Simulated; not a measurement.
# Formation enthalpy of some silicides

Method: HSE06 in the unnamed code (PAW). References are measured values at room or unstated temperature, uncorrected unless marked, so that the deviations hold thermal and zero-point effects besides the level's error.

Values in eV/atom.

| solid | reference | HSE06 | deviation (eV/atom) |
|---|---|---|---|
| fluorite CoSi2 | -0.362 | -0.359 | +0.003 |
| ZrSi2 (Cmcm, No. 63) | -0.625 | -0.706 | -0.081 |
| C11b MoSi2 | -0.496 | -0.554 | -0.058 |
| C11b WSi2 | -0.283 | -0.370 | -0.087 |
| B20 (FeSi-type) FeSi | -0.400 | -0.021 | +0.379 |
| B20 (FeSi-type) RuSi | -0.602 | -0.861 | -0.259 |
| antifluorite Mg2Si | -0.269 | -0.189 | +0.080 |

Over these 7 solids the mean deviation is -0.003 eV/atom, the mean absolute deviation 0.135 eV/atom (median 0.081 eV/atom), and the worst case B20 (FeSi-type) FeSi at +0.379 eV/atom; the value is too low in 4 of 7 cases.

Spin–orbit coupling is left out, also for the solids with elements from indium on (C11b WSi2); its size isn't shown.

Exact exchange on metals is sensitive to the k mesh. Formation is from the elements' reference phases, gases as molecules.

Differences are worked out from the printed values.

The solid named is at each level's own relaxed cell; a reference phase can be a single point on another level's cell. Caveats: exact exchange on metals is sensitive to the k mesh and can open a false gap (fluorite CoSi2, C11b MoSi2, C11b WSi2); the relaxation could not lower the start's symmetry, so the cell can be a saddle point above a distorted one (ZrSi2). The unnamed code's density-functional and Hartree–Fock values are scalar-relativistic unless marked +SOC, with PAW data made under PBE.

Run without spin polarisation: ZrSi2, B20 (FeSi-type) FeSi, B20 (FeSi-type) RuSi. Meta-GGAs and exact exchange favour moments, which can bear on fluorite CoSi2 and above all on FeSi: its value sets a cell held without moments against ferromagnetic bcc iron, so a magnetic state of FeSi, not tried here, could lie lower and shrink the deviation of +0.379 eV/atom.

Not in this set, of the silicides and borides with a reference value in our tables and a result at some level: 19 for no value at HSE06 (not run, a failed fit, an unstable or unbound cell, or a value held back for tests); 14 for a run that failed a test (HSE06); 12 for a reference of another kind, counted apart; 7 for a doubt noted on the run at HSE06; 1 for another kind of cell or another program. These can be a level's best or worst cases. At least 8 more with a reference value are held back for tests. Solids without a released value at any level aren't counted. Sums of energies from LAMMPS, tight-binding programs and other DFT programs aren't taken. Layered and molecular crystals are counted apart.

References as tabulated in Wang et al. (2021), doi:10.1038/s41598-021-94550-5.

The unnamed code is a program for electronic structure.
